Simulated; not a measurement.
# Property card for Ir

Ir:
```cif
data_Ir
_chemical_formula_sum 'Ir1'
_space_group_name_H-M_alt 'P 1'
_space_group_IT_number 1
_cell_length_a 2.69476
_cell_length_b 2.69476
_cell_length_c 2.69476
_cell_angle_alpha 60.000
_cell_angle_beta 60.000
_cell_angle_gamma 60.000
loop_
_space_group_symop_operation_xyz
  'x, y, z'
loop_
_atom_site_label
_atom_site_type_symbol
_atom_site_fract_x
_atom_site_fract_y
_atom_site_fract_z
_atom_site_occupancy
Ir1 Ir 0.00000 0.00000 0.00000 1
```

Space group Fm-3m (No. 225), fcc (Cu type); conventional cell a = 3.811 Å, b = 3.811 Å, c = 3.811 Å, α = 90.00°, β = 90.00°, γ = 90.00°.

Method: DFT-LDA with PAW potentials. Geometry: relaxed at this level of theory. Other levels are named where they apply.

### Cell and energy

```yaml
volume_per_atom: 13.84 Å³
density: 23.07 g/cm³
```

### Electronic structure

```yaml
electronic_character: metallic (no gap)
Density of states at the Fermi level: 0.86 states/eV per atom (mean over ±0.08 eV)
```

### Mechanics

```yaml
Bulk modulus (Birch–Murnaghan fit): 405 GPa
Pressure derivative B′: 5.0
Elastic constants (relaxed ions, GPa): C11 = 672, C12 = 272, C44 = 293
mechanical_stability: stable (all eigenvalues of C positive)
hill_bulk_and_shear_moduli: 405 and 251 GPa
Young's modulus: 625 GPa
Poisson's ratio: 0.24
debye_temperature_from_the_elastic_constants: 454 K
```

Measured values beside these (the calculation is for a static lattice, so differences also hold thermal and zero-point effects unless the basis says static lattice):

| quantity | measured | LDA | basis and source |
|---|---|---|---|
| a (Å) | 3.831 | 3.811 | static lattice; 0 K; static lattice: zero-point anharmonic expansion removed; as given in Daniel Mejia-Rodriguez, S. B. Trickey, Physical review. B. (2018), arXiv:1807.09216 |
| B₀ (GPa) | 365 | 405 | static lattice; 0 K; corrected for temperature and zero-point phonon effects; as given in H. Levämäki, M. P. J. Punkkinen, K. Kokko et al., Physical Review B (2014), arXiv:1402.3671 |
| C11 (GPa) | 590 | 672 | temperature not stated; as given in Michael J. Mehl, Dimitrios A. Papaconstantopoulos, Physical review. B, Condensed matter (1996), arXiv:mtrl-th/9602003 |
| C12 (GPa) | 249 | 272 | temperature not stated; as given in Michael J. Mehl, Dimitrios A. Papaconstantopoulos, Physical review. B, Condensed matter (1996), arXiv:mtrl-th/9602003 |
| C44 (GPa) | 262 | 293 | temperature not stated; as given in Michael J. Mehl, Dimitrios A. Papaconstantopoulos, Physical review. B, Condensed matter (1996), arXiv:mtrl-th/9602003 |

The cell was relaxed with LDA under the symmetry of its start. No spin polarisation was allowed. As this level gives no gap, shear constants depend on the k-mesh and smearing (Fermi–Dirac, 0.1 eV here). Scalar-relativistic: spin–orbit coupling is off unless named, which matters more the heavier the elements.

Potentials: the later of the program's two PAW sets.
